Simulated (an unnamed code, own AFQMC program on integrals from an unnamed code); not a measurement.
# Si₂ (singlet): AFQMC on the coupled-cluster ladder at distance Si1–Si2 = 4.997 Å, 6-31G, part 3 of 3

unnamed code, Gaussian basis, and an in-house AFQMC program on its integrals; all values are calculated; 6-31G, frozen cores. The steps go on from the part before.

### 21 CCSDTQ on UHF

in.yaml reads:

```yaml
crystal:
  periodic: [false, false, false]
  atoms:
    - {symbol: Si, position_ang: [0.000000, 0.000000, 0.000000]}
    - {symbol: Si, position_ang: [0.000000, 0.000000, 4.997000]}
basis:
  gaussian: {orbitals: 6-31G}
magnetization: {spin_polarized: true, initial_magnetization: 0}
correlation: {method: ccsdtq, electrons: outside_noble_gas}
```

Launch:

```
$ dft run in.yaml --threads 1 --pin off --events-out ev --progress --plain --max-ram 24576MiB --backend cuda --devices 0, --max-vram 18GiB
```

Output:

```text
Functional definition: HF
  name "HF"
  cite "Fock, Z. Phys. 61, 126 (1930) doi:10.1007/BF01340294"
  parent pbe
  exchange = exact_x
  correlation = 0
480 factors; integrals over basis functions are off by at most 5.4e-8 eV
mean field evaluation 1: about -15712.6633 eV, gradient 1.7e0 eV
mean field evaluation 2: about -15712.6629 eV, gradient 1.7e0 eV
mean field evaluation 4: about -15712.7216 eV, gradient 1.2e-1 eV
mean field evaluation 8: about -15712.7220 eV, gradient 3.2e-3 eV
mean field evaluation 16: about -15712.7219 eV, gradient 5.0e-8 eV
mean field evaluation 32: about -15717.7804 eV, gradient 4.5e-3 eV
mean field evaluation 64: about -15718.8380 eV, gradient 3.5e-4 eV
mean field evaluation 96: about -15718.8612 eV, gradient 1.4e-2 eV
mean field evaluation 128: about -15718.8460 eV, gradient 5.9e-2 eV
mean field evaluation 160: about -15713.7416 eV, gradient 3.3e0 eV
mean field evaluation 192: about -15717.7339 eV, gradient 1.8e-3 eV
mean field evaluation 224: about -15717.7318 eV, gradient 1.3e-6 eV
mean field evaluation 256: about -15717.7771 eV, gradient 6.6e-5 eV
mean field evaluation 288: about -15717.7546 eV, gradient 1.4e-1 eV
mean field evaluation 320: about -15716.1810 eV, gradient 2.2e0 eV
mean field evaluation 352: about -15718.8590 eV, gradient 4.0e-1 eV
mean field evaluation 384: about -15718.8612 eV, gradient 3.1e-3 eV
mean field evaluation 416: about -15718.8612 eV, gradient 1.1e-6 eV
mean field evaluation 448: about -15715.0005 eV, gradient 1.5e-1 eV
mean field evaluation 480: about -15718.8611 eV, gradient 6.3e-2 eV
mean field evaluation 512: about -15718.8612 eV, gradient 3.6e-3 eV
mean field evaluation 544: about -15718.8188 eV, gradient 3.8e-1 eV
mean field evaluation 576: about -15718.8380 eV, gradient 4.1e-3 eV
mean field evaluation 608: about -15717.7796 eV, gradient 2.0e-1 eV
mean field evaluation 640: about -15717.7827 eV, gradient 5.6e-3 eV
mean field evaluation 672: about -15717.7827 eV, gradient 5.8e-4 eV
mean field evaluation 704: about -15717.6108 eV, gradient 2.2e0 eV
mean field evaluation 736: about -15717.7268 eV, gradient 4.6e-2 eV
mean field evaluation 768: about -15716.7694 eV, gradient 1.6e-3 eV
mean field evaluation 800: about -15716.7058 eV, gradient 3.0e-4 eV
mean field evaluation 832: about -15715.7023 eV, gradient 1.3e-1 eV
mean field evaluation 864: about -15715.5753 eV, gradient 3.5e-2 eV
mean field evaluation 896: about -15715.8346 eV, gradient 3.4e-2 eV
mean field evaluation 928: about -15715.5782 eV, gradient 2.1e-1 eV
mean field evaluation 960: about -15715.2246 eV, gradient 2.0e-3 eV
mean field evaluation 992: about -15714.9980 eV, gradient 4.3e-2 eV
mean field evaluation 1024: about -15714.7452 eV, gradient 1.3e0 eV
mean field evaluation 1056: about -15714.6104 eV, gradient 3.5e-2 eV
mean field evaluation 1088: about -15718.8212 eV, gradient 3.5e-3 eV
mean field evaluation 1120: about -15718.8380 eV, gradient 7.6e-4 eV
mean field evaluation 1152: about -15718.8236 eV, gradient 2.2e-2 eV
mean field evaluation 1184: about -15717.7817 eV, gradient 3.3e-2 eV
mean field evaluation 1216: about -15717.7340 eV, gradient 3.3e-2 eV
mean field evaluation 1248: about -15717.7820 eV, gradient 5.3e-2 eV
mean field evaluation 1280: about -15717.7827 eV, gradient 7.1e-4 eV
mean field evaluation 1312: about -15717.7341 eV, gradient 3.1e-4 eV
mean field evaluation 1344: about -15716.7057 eV, gradient 4.8e-2 eV
mean field evaluation 1376: about -15715.7032 eV, gradient 6.1e-4 eV
mean field evaluation 1408: about -15717.7341 eV, gradient 1.5e-3 eV
mean field evaluation 1440: about -15716.6624 eV, gradient 6.4e-2 eV
mean field evaluation 1472: about -15715.5753 eV, gradient 3.0e-3 eV
mean field evaluation 1504: about -15714.9979 eV, gradient 5.6e-2 eV
mean field evaluation 1536: about -15714.7838 eV, gradient 7.9e-1 eV
mean field evaluation 1568: about -15715.2246 eV, gradient 6.7e-4 eV
mean field evaluation 1600: about -15717.7261 eV, gradient 1.3e-3 eV
mean field evaluation 1632: about -15717.7318 eV, gradient 1.2e-2 eV
mean field evaluation 1664: about -15716.7054 eV, gradient 3.6e-2 eV
mean field evaluation 1696: about -15715.7926 eV, gradient 1.2e0 eV
mean field evaluation 1728: about -15715.4722 eV, gradient 3.4e-3 eV
mean field evaluation 1760: about -15715.5753 eV, gradient 2.2e-3 eV
mean field evaluation 1792: about -15715.4711 eV, gradient 2.5e-1 eV
mean field evaluation 1824: about -15715.6715 eV, gradient 9.9e-3 eV
mean field evaluation 1856: about -15714.7586 eV, gradient 1.1e0 eV
mean field evaluation 1888: about -15715.6107 eV, gradient 8.1e-2 eV
mean field evaluation 1920: about -15715.6101 eV, gradient 2.1e0 eV
mean field evaluation 1952: about -15714.7255 eV, gradient 3.1e-1 eV
mean field evaluation 1984: about -15717.7318 eV, gradient 3.1e-4 eV
mean field evaluation 2016: about -15717.7261 eV, gradient 4.3e-3 eV
mean field evaluation 2048: about -15716.0520 eV, gradient 3.1e-3 eV
mean field evaluation 2080: about -15715.5643 eV, gradient 6.7e-1 eV
mean field evaluation 2112: about -15715.1134 eV, gradient 8.5e-2 eV
mean field evaluation 2144: about -15715.5751 eV, gradient 7.0e-2 eV
mean field evaluation 2176: about -15715.6736 eV, gradient 1.7e-1 eV
mean field evaluation 2208: about -15715.2246 eV, gradient 6.3e-4 eV
mean field evaluation 2240: about -15715.8347 eV, gradient 4.6e-4 eV
mean field evaluation 2272: about -15716.5604 eV, gradient 1.9e0 eV
mean field evaluation 2304: about -15715.8983 eV, gradient 2.8e0 eV
mean field evaluation 2336: about -15716.7694 eV, gradient 3.6e-4 eV
mean field -15718.86122731 eV, -577.6574954768 hartree, gradient 2.1e-11 eV, S^2 1.999783; 45 other end points of the search recorded, 0 dependent functions left out
determinant -15718.86122731 eV, -577.6574954768 hartree, with singles and doubles -15720.14631853 eV, -577.7047217083 hartree
determinant -15718.85868480 eV, -577.6574020415 hartree, with singles and doubles -15720.14496781 eV, -577.7046720700 hartree
determinant -15718.84480999 eV, -577.6568921516 hartree, with singles and doubles -15720.13200337 eV, -577.7041956357 hartree
determinant -15718.83799489 eV, -577.6566417012 hartree, with singles and doubles -15720.12496117 eV, -577.7039368396 hartree
determinant -15718.82117487 eV, -577.6560235768 hartree, with singles and doubles -15720.10297732 eV, -577.7031289480 hartree
determinant -15717.78267835 eV, -577.6178595336 hartree, with singles and doubles -15719.84486865 eV, -577.6936436294 hartree
determinant -15717.78172688 eV, -577.6178245679 hartree, with singles and doubles -15719.79549561 eV, -577.6918292034 hartree
determinant -15717.77712566 eV, -577.6176554761 hartree, with singles and doubles -15720.01908838 eV, -577.7000460863 hartree
determinant -15717.76919595 eV, -577.6173640645 hartree, with singles and doubles -15719.84258481 eV, -577.6935596998 hartree
determinant -15717.76210904 eV, -577.6171036253 hartree, with singles and doubles -15719.80651464 eV, -577.6922341454 hartree
determinant -15717.73407783 eV, -577.6160734976 hartree, with singles and doubles -15719.74062813 eV, -577.6898128609 hartree
determinant -15717.73404873 eV, -577.6160724280 hartree, with singles and doubles -15719.74679123 eV, -577.6900393505 hartree
determinant -15717.73177233 eV, -577.6159887719 hartree, with singles and doubles -15719.73247852 eV, -577.6895133682 hartree
determinant -15717.72612534 eV, -577.6157812490 hartree, with singles and doubles -15719.74626602 eV, -577.6900200495 hartree
determinant -15716.76937790 eV, -577.5806214289 hartree, with singles and doubles -15718.88979599 eV, -577.6585453564 hartree
determinant -15716.72172936 eV, -577.5788703774 hartree, with singles and doubles -15718.86688472 eV, -577.6577033828 hartree
determinant -15716.70576118 eV, -577.5782835576 hartree, with singles and doubles -15718.77833708 eV, -577.6544493170 hartree
determinant -15716.66252407 eV, -577.5766946232 hartree, with singles and doubles -15718.77248351 eV, -577.6542342025 hartree
determinant -15716.65136279 eV, -577.5762844536 hartree, with singles and doubles -15718.78658315 eV, -577.6547523546 hartree
determinant -15716.05198211 eV, -577.5542576198 hartree, with singles and doubles -15718.89375436 eV, -577.6586908240 hartree
determinant -15715.83469408 eV, -577.5462724320 hartree, with singles and doubles -15718.47611954 eV, -577.6433430274 hartree
determinant -15715.70320070 eV, -577.5414401394 hartree, with singles and doubles -15717.91861839 eV, -577.6228552378 hartree
determinant -15715.67148383 eV, -577.5402745660 hartree, with singles and doubles -15718.33731856 eV, -577.6382421855 hartree
determinant -15715.60916215 eV, -577.5379842865 hartree, with singles and doubles -15717.88930621 eV, -577.6217780352 hartree
determinant -15715.57534728 eV, -577.5367416131 hartree, with singles and doubles -15717.84717482 eV, -577.6202297353 hartree
determinant -15713.22901068 eV, -577.4505153332 hartree, with singles and doubles -15717.74256174 eV, -577.6163852753 hartree
determinant -15718.86122731 eV, -577.6574954768 hartree, with singles and doubles -15720.14658764 eV, -577.7047315978 hartree
determinant -15718.85868480 eV, -577.6574020415 hartree, with singles and doubles -15720.14554092 eV, -577.7046931315 hartree
determinant -15718.84480999 eV, -577.6568921516 hartree, with singles and doubles -15720.13335961 eV, -577.7042454764 hartree
determinant -15718.83799489 eV, -577.6566417012 hartree, with singles and doubles -15720.12671145 eV, -577.7040011613 hartree
determinant -15718.82117487 eV, -577.6560235768 hartree, with singles and doubles -15720.10399712 eV, -577.7031664250 hartree
determinant -15717.78267835 eV, -577.6178595336 hartree, with singles and doubles -15719.96145723 eV, -577.6979281806 hartree
determinant -15717.78172688 eV, -577.6178245679 hartree, with singles and doubles -15719.96193952 eV, -577.6979459045 hartree
determinant -15717.77712566 eV, -577.6176554761 hartree, with singles and doubles -15719.95496107 eV, -577.6976894513 hartree
determinant -15717.76919595 eV, -577.6173640645 hartree, with singles and doubles -15719.96027624 eV, -577.6978847801 hartree
determinant -15717.76210904 eV, -577.6171036253 hartree, with singles and doubles -15719.95585252 eV, -577.6977222114 hartree
determinant -15717.73407783 eV, -577.6160734976 hartree, with singles and doubles -15719.91856251 eV, -577.6963518288 hartree
determinant -15717.73404873 eV, -577.6160724280 hartree, with singles and doubles -15719.95494441 eV, -577.6976888389 hartree
determinant -15717.73177233 eV, -577.6159887719 hartree, with singles and doubles -15719.91946765 eV, -577.6963850922 hartree
determinant -15717.72612534 eV, -577.6157812490 hartree, with singles and doubles -15719.94948900 eV, -577.6974883564 hartree
determinant -15715.91138080 eV, -577.5490906172 hartree, with singles and doubles -15719.24719151 eV, -577.6716793996 hartree
determinant -15715.47215707 eV, -577.5329494425 hartree, with singles and doubles -15717.82807012 eV, -577.6195276505 hartree
determinant -15712.72189826 eV, -577.4318792955 hartree, with singles and doubles -15717.98054787 eV, -577.6251311043 hartree
10 core orbitals not correlated: weight in the atoms' cores, before any rotation towards them, 1.000 or more for the frozen orbitals, at most 0.000 for the correlated occupied ones
[... 1 line left out ...]
second order -0.79869200 eV of doubles, -0.00000000 eV of singles
[... 322 lines left out ...]
the amplitudes didn't converge, or were refused; trying again from the screening CCSD amplitudes
[... 317 lines left out ...]
Error: not converged in 300 cycles: update norm 6.100e-3, energy change -6.241e-6 eV, smallest ratio of the change in the update to the step in singles and doubles: 3.0e-4
```

Run time: 2 min. Hardware: 1 × NVIDIA H100 80GB HBM3 with 1 thread of AMD EPYC 7R13 (Zen 3), shared host; peak host memory 1.5 GiB.

The run did not converge; it gives no energy for the table.

### 22 Phaseless AFQMC, CISD trial on UHF

It reads the integrals that the CCSD(T) run on this determinant wrote.

Launch:

```
$ afqmc ham --method phaseless --trial cisd --walkers 4000 --populations 20 --least-time 60 --time-step 0.005 --steps-per-block 50 --equilibration-blocks 40 --max-blocks 4000 --target-error 0.00034 --factor-cut 1e-05 --start spin_pure --seed 2504 --release-times 0.24,0.51,0.99,1.62,2.4 --release-step 0.03 --release-every 3 --taylor-order 6
```

Output:

```text
orbitals 16  electrons 4 4  factors 70 of 280
reference energy -577.65749509 Eh
CCSD correlation -0.04723639 Eh in 27 cycles, weight of the determinant in the CISD state 0.9446
energy of the start -577.704880 Eh
 block  time / (1/Eh)  mean weight  energy / Eh
     1     0.250  0.9999  -577.704621
     2     0.500  1.0000  -577.704512
     3     0.750  1.0000  -577.704494
     4     1.000  1.0000  -577.704529
     5     1.250  1.0000  -577.704575
     6     1.500  1.0001  -577.704639
     7     1.750  1.0000  -577.704673
     8     2.000  1.0000  -577.704723
     9     2.250  1.0000  -577.704769
    10     2.500  1.0000  -577.704908
    11     2.750  0.9999  -577.704885
    13     3.250  1.0001  -577.704866
    15     3.750  0.9999  -577.704881
    17     4.250  1.0000  -577.704940
    19     4.750  1.0001  -577.704907
    21     5.250  1.0000  -577.704895
    23     5.750  1.0000  -577.704921
    25     6.250  1.0000  -577.704937
    27     6.750  1.0000  -577.704913
    29     7.250  0.9999  -577.704953
    31     7.750  1.0000  -577.704917
    33     8.250  0.9998  -577.704966
    35     8.750  1.0000  -577.704937
    37     9.250  1.0000  -577.704932
    39     9.750  1.0001  -577.704903
    41    10.250  1.0000  -577.704961
    43    10.750  1.0000  -577.704984
    45    11.250  1.0000  -577.704957
    47    11.750  1.0001  -577.704955
    49    12.250  1.0000  -577.704915
    51    12.750  0.9999  -577.704826
    53    13.250  1.0000  -577.704810
    55    13.750  0.9999  -577.704834
    57    14.250  1.0001  -577.704883
    59    14.750  1.0000  -577.704890
    61    15.250  1.0002  -577.704836
    63    15.750  1.0000  -577.704871
    65    16.250  1.0000  -577.704910
    67    16.750  0.9999  -577.704970
    69    17.250  0.9998  -577.704990
    71    17.750  1.0001  -577.705099
    73    18.250  1.0001  -577.704949
    75    18.750  1.0001  -577.705021
    77    19.250  1.0002  -577.704839
    79    19.750  1.0003  -577.704928
    81    20.250  1.0001  -577.704867
    83    20.750  1.0000  -577.704883
    85    21.250  1.0002  -577.704831
    87    21.750  1.0001  -577.704903
    89    22.250  1.0000  -577.704935
error from the spread of 20 populations
released: time / (1/Eh)  energy / Eh  error  mean overlap
  0.24  -577.704930  0.000024  0.9998
  0.51  -577.704938  0.000020  1.0001
  0.99  -577.704963  0.000016  0.9987
  1.62  -577.704993  0.000016  0.9987
  2.40  -577.704981  0.000018  1.0025
energy -577.704916 +/- 0.000023 Eh
```

Energy -15720.1516 ± 0.0006 eV. Caveats: constraint bias not in the error.

### 23 Phaseless AFQMC, single-determinant trial on UHF

It reads the integrals that the CCSD(T) run on this determinant wrote.

Launch:

```
$ afqmc ham --method phaseless --trial hf --walkers 4000 --populations 20 --least-time 40 --time-step 0.005 --steps-per-block 20 --equilibration-blocks 160 --max-blocks 4000 --target-error 0.0017000000000000001 --factor-cut 1e-05 --start spin_pure --seed 5555 --taylor-order 6
```

Output:

```text
orbitals 16  electrons 4 4  factors 70 of 280
reference energy -577.65749509 Eh
CCSD correlation -0.04723639 Eh in 27 cycles, weight of the determinant in the CISD state 0.9446
energy of the start -577.657436 Eh
 block  time / (1/Eh)  mean weight  energy / Eh
     1     0.100  1.0000  -577.661506
     2     0.200  1.0001  -577.665236
     3     0.300  1.0003  -577.668717
     4     0.400  1.0001  -577.671770
     5     0.500  1.0001  -577.674370
     6     0.600  1.0002  -577.677044
     7     0.700  1.0001  -577.679443
     8     0.800  1.0001  -577.681276
     9     0.900  1.0002  -577.683430
    10     1.000  1.0001  -577.685400
    13     1.300  1.0002  -577.689541
    19     1.900  1.0000  -577.696376
    25     2.500  1.0000  -577.698900
    31     3.100  1.0000  -577.701150
    37     3.700  1.0002  -577.703501
    43     4.300  1.0000  -577.703210
    49     4.900  1.0000  -577.704454
    55     5.500  1.0001  -577.704739
    61     6.100  1.0000  -577.703725
    67     6.700  1.0002  -577.703266
    73     7.300  1.0000  -577.703535
    79     7.900  1.0000  -577.703393
    85     8.500  1.0001  -577.702560
    91     9.100  0.9999  -577.703002
    97     9.700  1.0002  -577.702005
   103    10.300  1.0000  -577.703729
   109    10.900  0.9999  -577.703099
   115    11.500  1.0000  -577.701789
   121    12.100  0.9998  -577.702660
   127    12.700  0.9999  -577.703970
   133    13.300  1.0001  -577.702806
   139    13.900  0.9999  -577.701911
   145    14.500  1.0001  -577.702892
   151    15.100  1.0000  -577.702356
   157    15.700  1.0002  -577.702622
   163    16.300  0.9998  -577.701470
   169    16.900  1.0000  -577.700223
   175    17.500  0.9997  -577.700226
   181    18.100  1.0002  -577.701616
   187    18.700  1.0001  -577.700976
   193    19.300  1.0001  -577.701745
   199    19.900  1.0000  -577.701440
   205    20.500  0.9999  -577.702400
   211    21.100  0.9999  -577.703364
   217    21.700  0.9998  -577.704510
   223    22.300  1.0001  -577.703401
   229    22.900  0.9999  -577.702608
   235    23.500  1.0000  -577.701881
error from the spread of 20 populations
energy -577.702327 +/- 0.000624 Eh
```

Hardware: 1 × NVIDIA H100 80GB HBM3 with 2 threads of AMD EPYC 7R13 (Zen 3), shared host.

Energy -15720.0811 ± 0.0170 eV. Caveats: constraint bias not in the error.

### 24 All levels side by side

On the RHF determinant, counted from full CI in the determinant's symmetry (exact for this spin and basis):

```tsv
level	energy (eV)	from full CI (kcal/mol)	statistical error (kcal/mol)
HF	-15712.4269	+178.18	
MP2	-15720.9205	-17.69	
CCSD	-15720.3295	-4.06	
CCSD(T)	-15721.2577	-25.46	
CCSDT(Q)	-15719.1938	+22.13	
CCSDTQ	-15720.1972	-1.01	
full CI	-15720.1536	0.00	
Phaseless AFQMC, single-determinant trial, step 0.005, 4000 walkers	-15716.9835	+73.10	1.06
```

The full CI on restricted orbitals is not used as the yardstick for these unrestricted rows.

On the UHF determinant, counted from CCSDT(Q) (a yardstick, not exact):

```tsv
level	energy (eV)	from CCSDT(Q) (kcal/mol)	statistical error (kcal/mol)
HF	-15718.8612	+30.29	
MP2	-15719.6599	+11.87	
CCSD	-15720.1466	+0.65	
CCSD(T)	-15720.1538	+0.48	
CCSDT(Q)	-15720.1746	0.00	
Phaseless AFQMC, CISD trial, step 0.005, 4000 walkers	-15720.1516	+0.53	0.01
Phaseless AFQMC, single-determinant trial, step 0.005, 4000 walkers	-15720.0811	+2.16	0.39
```

The functionals' totals stand on their own zeros and serve differences with other points: PBE -15739.069 eV; r2SCAN -15745.545 eV; PBE0 -15740.588 eV; B3LYP -15748.299 eV; wB97M-V -15746.276 eV; B2PLYP -15740.033 eV.

### 25 Summary of results

The summary covers parts 1 to 3.

| quantity | value |
| --- | --- |
| CCSD(T) on RHF from full CI | -25.46 kcal/mol |
| Phaseless AFQMC, single-determinant trial on RHF from full CI | +73.10 ± 1.06 kcal/mol |
| CCSD(T) on UHF from CCSDT(Q) | +0.48 kcal/mol |
| Phaseless AFQMC, CISD trial on UHF from CCSDT(Q) | +0.53 ± 0.01 kcal/mol |
| Phaseless AFQMC, single-determinant trial on UHF from CCSDT(Q) | +2.16 ± 0.39 kcal/mol |

On UHF the phaseless walk with the CISD trial lies +0.53 kcal/mol from CCSDT(Q), 37 times its error bar. A single-determinant trial moves the result by +1.63 kcal/mol. Error bars are statistical and leave out the constraint, the time step and what remains of the start.
